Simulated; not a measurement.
**SiH3 (doublet): correlated methods under varied settings at distance H1–H2 along a hydrogen transfer = 0.939 Å**

What do other methods and options give for SiH3 (doublet) at this geometry, and how long do they take?

Method: the settings change from run to run; program: unnamed code, Gaussian basis.

10 further runs of the same task are left out: 1 for a mislabelled method, 7 that didn't finish, 2 set aside as unsound or not needed.

## (1) The geometry

The geometry derives from fragments relaxed apart (PBE0/def2-TZVP) and kept rigid, so it is no stationary point. A hydrogen atom is moved between rigid fragments.

4 atoms, charge 0, spin multiplicity 2.

Atoms are counted from 1 here; the program's logs count them from 0.

Bond lengths: H2–Si3 1.585 Å, Si3–H4 1.532 Å. Angles: H2–Si3–H4 105.0°.

## (2) CASSCF(1,3)/def2-SVP

Contents of in.yaml:

```yaml
crystal:
  periodic: [false, false, false]
  atoms:
    - {symbol: H, position_ang: [-2.403713, 0.047936, 0.000000]}
    - {symbol: H, position_ang: [-1.464713, 0.047936, 0.000000]}
    - {symbol: Si, position_ang: [0.120287, 0.047936, 0.000000]}
    - {symbol: H, position_ang: [0.516721, -1.431577, 0.000000]}
basis:
  gaussian: {orbitals: def2-SVP}
magnetization: {spin_polarized: false, initial_magnetization: 1}
correlation: {active_space: {window: {electrons: 1, orbitals: 3}}}
```

On the command line:

```console
> dft run in.yaml --threads 1 --pin off --events-out ev --progress --plain --max-ram 2393MiB
```

Output:

```text
Functional definition: HF
  name "HF"
  cite "Fock, Z. Phys. 61, 126 (1930) doi:10.1007/BF01340294"
  parent pbe
  exchange = exact_x
  correlation = 0
323 factors; integrals over basis functions are off by at most 1.2e-3 eV
mean field evaluation 1: about -7901.8813 eV, gradient 8.7e0 eV
mean field evaluation 2: about -7901.8813 eV, gradient 8.7e0 eV
mean field evaluation 4: about -7902.3539 eV, gradient 5.0e-1 eV
mean field evaluation 8: about -7902.3560 eV, gradient 5.5e-5 eV
mean field evaluation 16: about -7901.9947 eV, gradient 1.2e-5 eV
mean field -7902.35600940 eV, -290.4062269361 hartree, gradient 1.8e-6 eV, S^2 0.750000; 5 other end points of the search recorded, 0 dependent functions left out
reference -7902.35600940 eV, -290.4062269361 hartree; 9, 8 occupied and 24, 25 virtual orbitals, 323 factors
state -7902.35600940 eV, -290.4062269361 hartree
Total energy: -7902.35600940 eV, -290.4062269361 hartree
```

Run time: 0.36 s. Hardware: 1 thread of Arm Neoverse V1, shared host.

From the report: 3 determinants; active occupations 1.00, 0.00, 0.00. With so small a space the active step adds no correlation: the energy is the mean field's.

## (3) CCSDT on ROHF/6-31G

in.yaml, as its differences from that of step 2:

```diff
@@ -8,4 +8,5 @@
 basis:
-  gaussian: {orbitals: def2-SVP}
+  gaussian: {orbitals: 6-31G, fitting: {mean_field: def2-universal-jkfit}}
 magnetization: {spin_polarized: false, initial_magnetization: 1}
-correlation: {active_space: {window: {electrons: 1, orbitals: 3}}}
+correlation: {method: ccsdt, electrons: all}
+accuracy: high
```

Same command.

Output (excerpt; [...] marks lines left out):

```text
Functional definition: HF
  name "HF"
  cite "Fock, Z. Phys. 61, 126 (1930) doi:10.1007/BF01340294"
  parent pbe
[...]
182 factors; integrals over basis functions are off by at most 9.3e-2 eV
[...]
mean field -7903.83304903 eV, -290.4605071416 hartree, gradient 5.5e-9 eV, S^2 0.750000; 6 other end points of the search recorded, 0 dependent functions left out
[...]
determinant -7903.83304903 eV, -290.4605071416 hartree, with singles and doubles -7906.17870955 eV, -290.5467085757 hartree
determinant -7903.35244999 eV, -290.4428454525 hartree, with singles and doubles -7905.61487031 eV, -290.5259878658 hartree
determinant -7900.74341188 eV, -290.3469650703 hartree, with singles and doubles -7903.03405610 eV, -290.4311446929 hartree
reference -7903.83304903 eV, -290.4605071416 hartree; 9, 8 occupied and 10, 11 virtual orbitals, 182 factors
second order -1.61114213 eV of doubles, -0.02589580 eV of singles
cycle   1  -2.05267307 eV  change   -4.2e-1 eV  update   6.9e-2
[...]
cycle  32  -2.38980626 eV  change   -1.1e-9 eV  update   1.1e-9
Total energy: -7906.22285530 eV, -290.5483309018 hartree
```

It took 4.5 s on 1 thread of Arm Neoverse V1, shared host.

From the report: correlation -2.3898 eV; T1 0.016; largest double amplitude 0.14.

## (4) HF/6-31++G**

in.yaml, as its differences from that of step 3:

```diff
@@ -8,5 +8,5 @@
 basis:
-  gaussian: {orbitals: 6-31G, fitting: {mean_field: def2-universal-jkfit}}
+  gaussian: {orbitals: "6-31++G**"}
 magnetization: {spin_polarized: false, initial_magnetization: 1}
-correlation: {method: ccsdt, electrons: all}
-accuracy: high
+hamiltonian: {xc: hf}
+output: {orbitals: {seedname: orbitals}}
```

Same command.

Output:

```text
Functional definition: HF
  name "HF"
  cite "Fock, Z. Phys. 61, 126 (1930) doi:10.1007/BF01340294"
  parent pbe
  exchange = exact_x
  correlation = 0
364 factors; integrals over basis functions are off by at most 1.8e-3 eV
mean field evaluation 1: about -7903.9509 eV, gradient 8.6e0 eV
mean field evaluation 2: about -7903.9609 eV, gradient 8.7e0 eV
mean field evaluation 4: about -7904.5020 eV, gradient 5.2e-1 eV
mean field evaluation 8: about -7904.5043 eV, gradient 4.6e-4 eV
mean field evaluation 16: about -7904.2853 eV, gradient 9.6e-1 eV
mean field evaluation 32: about -7904.1670 eV, gradient 3.5e-1 eV
mean field -7904.50432348 eV, -290.4851760225 hartree, gradient 1.4e-5 eV, S^2 0.750000; 1 other end points of the search recorded, 0 dependent functions left out
reference -7904.50432348 eV, -290.4851760225 hartree; 9, 8 occupied and 32, 33 virtual orbitals, 364 factors
Total energy: -7904.50432348 eV, -290.4851760225 hartree
```

Wall time 0.27 s (1 thread of Arm Neoverse V1, shared host).

## (5) NEVPT4(SD)(5,5)/STO-3G

in.yaml, as its differences from that of step 4:

```diff
@@ -8,5 +8,6 @@
 basis:
-  gaussian: {orbitals: "6-31++G**"}
+  gaussian: {orbitals: STO-3G, point_charges: [{charge: 0.50, position_ang: [3.557, -0.234, -0.405]}]}
 magnetization: {spin_polarized: false, initial_magnetization: 1}
-hamiltonian: {xc: hf}
-output: {orbitals: {seedname: orbitals}}
+correlation: {method: fic_nevpt4_sd, electrons: all, active_space: {window: {electrons: 5, orbitals: 5}, states: [{multiplicity: 2, weights: [0.5, 1, 1]}, {multiplicity: 4, weights: [1]}], root: 1}}
+accuracy: high
+scf: {lower_state_search: full}
```

Launched as before.

Output (excerpt; [...] marks lines left out):

```text
Functional definition: HF
  name "HF"
  cite "Fock, Z. Phys. 61, 126 (1930) doi:10.1007/BF01340294"
  parent pbe
[...]
180 factors; integrals over basis functions are off by at most 1.8e-8 eV
[...]
mean field -7812.55570117 eV, -287.1061264777 hartree, gradient 4.4e-8 eV, S^2 0.750000; 10 other end points of the search recorded, 0 dependent functions left out
reference -7812.55570117 eV, -287.1061264777 hartree; 9, 8 occupied and 3, 4 virtual orbitals, 180 factors
state -7813.73082207 eV, -287.1493113743 hartree
state -7813.60177879 eV, -287.1445691210 hartree
state -7809.80634529 eV, -287.0050895127 hartree
state -7813.73082207 eV, -287.1493113743 hartree; corrected -7814.47266877 eV, -287.1765737376 hartree
state -7813.60177879 eV, -287.1445691210 hartree; corrected -7814.35886806 eV, -287.1723916385 hartree
state -7809.80634529 eV, -287.0050895127 hartree; corrected -7810.58960057 eV, -287.0338736130 hartree
[...]
state -7813.45486316 eV, -287.1391700713 hartree; corrected -7814.49504657 eV, -287.1773961065 hartree
state -7813.37198403 eV, -287.1361243194 hartree; corrected -7814.39357803 eV, -287.1736672065 hartree
state -7809.53507590 eV, -286.9951205464 hartree; corrected -7810.57067748 eV, -287.0331782024 hartree
state -7812.01255468 eV, -287.0861662120 hartree
state -7812.01255468 eV, -287.0861662120 hartree; corrected -7812.95003126 eV, -287.1206178410 hartree
state -7813.45486316 eV, -287.1391700713 hartree; corrected -7814.49504657 eV, -287.1773961065 hartree
state -7813.37198403 eV, -287.1361243194 hartree; corrected -7814.39357803 eV, -287.1736672065 hartree
state -7809.53507590 eV, -286.9951205464 hartree; corrected -7810.57067748 eV, -287.0331782024 hartree
state -7812.01255468 eV, -287.0861662120 hartree; corrected -7812.95003126 eV, -287.1206178410 hartree
WARN: the results are in doubt because another end's mean lies 0.256 eV lower, and its corrected mean 0.016 eV higher
Total energy: -7814.39357803 eV, -287.1736672065 hartree
In doubt: another end's mean lies 0.256 eV lower, and its corrected mean 0.016 eV higher
```

Wall time 0.84 s (1 thread of Arm Neoverse V1, shared host).

From the report: 100 determinants; active occupations (of the averaged states) 1.96, 1.40, 0.87, 0.73, 0.03. Mind the lines of doubt at the end of the log.

## (6) BCCD on UHF/6-31G

Contents of in.yaml:

```yaml
crystal:
  periodic: [false, false, false]
  atoms:
    - {symbol: H, position_ang: [-2.403713, 0.047936, 0.000000]}
    - {symbol: H, position_ang: [-1.464713, 0.047936, 0.000000]}
    - {symbol: Si, position_ang: [0.120287, 0.047936, 0.000000]}
    - {symbol: H, position_ang: [0.516721, -1.431577, 0.000000]}
basis:
  gaussian: {orbitals: 6-31G}
magnetization: {spin_polarized: true, initial_magnetization: 1}
correlation: {method: bccd, electrons: all}
output: {forces: true}
```

Launched as before.

Output (excerpt; [...] marks lines left out):

```text
Functional definition: HF
  name "HF"
  cite "Fock, Z. Phys. 61, 126 (1930) doi:10.1007/BF01340294"
  parent pbe
[...]
236 factors; integrals over basis functions are off by at most 6.7e-4 eV
[...]
mean field -7903.96949272 eV, -290.4655213546 hartree, gradient 1.2e-6 eV, S^2 1.086073; 13 other end points of the search recorded, 0 dependent functions left out
determinant -7903.96949272 eV, -290.4655213546 hartree, with singles and doubles -7906.14251121 eV, -290.5453783109 hartree
determinant -7903.57113840 eV, -290.4508821032 hartree, with singles and doubles -7905.61537254 eV, -290.5260063222 hartree
determinant -7902.01216023 eV, -290.3935907122 hartree, with singles and doubles -7904.23867862 eV, -290.4754137537 hartree
determinant -7901.56245440 eV, -290.3770643278 hartree, with singles and doubles -7903.90032551 eV, -290.4629795064 hartree
[...]
determinant -7903.96949272 eV, -290.4655213546 hartree, with singles and doubles -7906.16186116 eV, -290.5460894087 hartree
determinant -7903.57113840 eV, -290.4508821032 hartree, with singles and doubles -7905.61561810 eV, -290.5260153464 hartree
reference -7903.96949272 eV, -290.4655213546 hartree; 9, 8 occupied and 10, 11 virtual orbitals, 236 factors
second order -1.41413514 eV of doubles, -0.00000000 eV of singles
cycle   1  -2.24236119 eV  change   -5.0e-2 eV  update   2.8e-2
[...]
cycle  17  -2.20626295 eV  change   -1.1e-7 eV  update   4.1e-7
[...]
Total energy: -7906.17575567 eV, -290.5466000224 hartree
Atom 0 at    -2.403713     0.047936     0.000000 Å, force     2.282950    -0.412867     0.000000 eV/Å
Atom 1 at    -1.464713     0.047936     0.000000 Å, force    -4.924564     0.396592     0.000000 eV/Å
Atom 2 at     0.120287     0.047936     0.000000 Å, force     2.731085     0.725356     0.000000 eV/Å
Atom 3 at     0.516721    -1.431577     0.000000 Å, force    -0.089471    -0.709081     0.000000 eV/Å
Dipole moment:    -0.244607    -0.073236    -0.000000 e Å
```

It took 2.3 s on 1 thread of Arm Neoverse V1, shared host.

From the report: ⟨S²⟩ of the determinant 1.086 (pure doublet: 0.75); correlation -2.2063 eV; largest double amplitude 0.13.

## (7) CISD/aug-cc-pVDZ

in.yaml, as its differences from that of step 6:

```diff
@@ -8,5 +8,5 @@
 basis:
-  gaussian: {orbitals: 6-31G}
-magnetization: {spin_polarized: true, initial_magnetization: 1}
-correlation: {method: bccd, electrons: all}
-output: {forces: true}
+  gaussian: {orbitals: aug-cc-pVDZ}
+magnetization: {spin_polarized: false, initial_magnetization: 1}
+correlation: {active_space: {ras: {orbitals: [3, 1, 45], electrons: 7, max_holes: 2, max_particles: 2}, fixed_orbitals: true}}
+accuracy: high
```

Launched as before.

Output:

```text
Functional definition: HF
  name "HF"
  cite "Fock, Z. Phys. 61, 126 (1930) doi:10.1007/BF01340294"
  parent pbe
  exchange = exact_x
  correlation = 0
991 factors; integrals over basis functions are off by at most 3.9e-9 eV
mean field evaluation 1: about -7904.4174 eV, gradient 8.5e0 eV
mean field evaluation 2: about -7904.4189 eV, gradient 8.5e0 eV
mean field evaluation 4: about -7904.9719 eV, gradient 5.8e-1 eV
mean field evaluation 8: about -7904.9750 eV, gradient 5.5e-4 eV
mean field evaluation 16: about -7904.6011 eV, gradient 1.7e-1 eV
mean field evaluation 32: about -7904.5929 eV, gradient 5.1e-1 eV
mean field -7904.97495976 eV, -290.5024715866 hartree, gradient 1.6e-8 eV, S^2 0.750000; 5 other end points of the search recorded, 0 dependent functions left out
reference -7904.97495976 eV, -290.5024715866 hartree; 9, 8 occupied and 45, 46 virtual orbitals, 991 factors
state -7908.80594402 eV, -290.6432576616 hartree
Total energy: -7908.80594402 eV, -290.6432576616 hartree
```

Wall time 2 s (1 thread of Arm Neoverse V1, shared host).

From the report: 27,724 determinants.

## (8) NEVPT2(3,7)/def2-SVP

in.yaml, as its differences from that of step 7:

```diff
@@ -8,5 +8,4 @@
 basis:
-  gaussian: {orbitals: aug-cc-pVDZ}
+  gaussian: {orbitals: def2-SVP}
 magnetization: {spin_polarized: false, initial_magnetization: 1}
-correlation: {active_space: {ras: {orbitals: [3, 1, 45], electrons: 7, max_holes: 2, max_particles: 2}, fixed_orbitals: true}}
-accuracy: high
+correlation: {method: sc_nevpt2, electrons: outside_noble_gas, active_space: {window: {electrons: 3, orbitals: 7}}}
```

Same command.

Output:

```text
Functional definition: HF
  name "HF"
  cite "Fock, Z. Phys. 61, 126 (1930) doi:10.1007/BF01340294"
  parent pbe
  exchange = exact_x
  correlation = 0
323 factors; integrals over basis functions are off by at most 1.2e-3 eV
mean field evaluation 1: about -7901.8813 eV, gradient 8.7e0 eV
mean field evaluation 2: about -7901.8813 eV, gradient 8.7e0 eV
mean field evaluation 4: about -7902.3539 eV, gradient 5.0e-1 eV
mean field evaluation 8: about -7902.3560 eV, gradient 5.5e-5 eV
mean field evaluation 16: about -7901.9947 eV, gradient 1.2e-5 eV
mean field -7902.35600940 eV, -290.4062269361 hartree, gradient 1.8e-6 eV, S^2 0.750000; 5 other end points of the search recorded, 0 dependent functions left out
reference -7902.35600940 eV, -290.4062269361 hartree; 9, 8 occupied and 24, 25 virtual orbitals, 323 factors
state -7903.50450126 eV, -290.4484332337 hartree
state -7903.50450126 eV, -290.4484332337 hartree; corrected -7905.49218072 eV, -290.5214791065 hartree
Total energy: -7905.49218072 eV, -290.5214791065 hartree
```

Run time: 1.3 s. Hardware: 1 thread of Arm Neoverse V1, shared host.

From the report: 75 determinants; active occupations 1.92, 0.99, 0.05, 0.02, 0.01, 0.01, 0.01.

## (9) The runs in one table

 † marks a result that the program doubts.

```csv
level,correlated,functions,energy (eV),time
"CASSCF(1,3)/def2-SVP",,33,-7902.3560,0.36 s
CCSDT on ROHF/6-31G,all,19,-7906.2229,4.5 s
HF/6-31++G**,,41,-7904.5043,0.27 s
"NEVPT4(SD)(5,5)/STO-3G (excited root 1 of an average, beside a point charge) †",all,12,-7814.3936,0.84 s
BCCD on UHF/6-31G,all,19,-7906.1758,2.3 s
CISD/aug-cc-pVDZ,outside noble gas,54,-7908.8059,2 s
"NEVPT2(3,7)/def2-SVP",outside noble gas,33,-7905.4922,1.3 s
```

## (10) What came out

| quantity | value |
| --- | --- |
| runs | 7 |
| quickest | HF/6-31++G**, 0.27 s |
| slowest | CCSDT on ROHF/6-31G, 4.5 s |

Total energies in different bases, with other cores or another treatment of relativity can't be set against each other. CCSDT on ROHF/6-31G took 16 times as long as HF/6-31++G**; the jobs differ in more than the method.
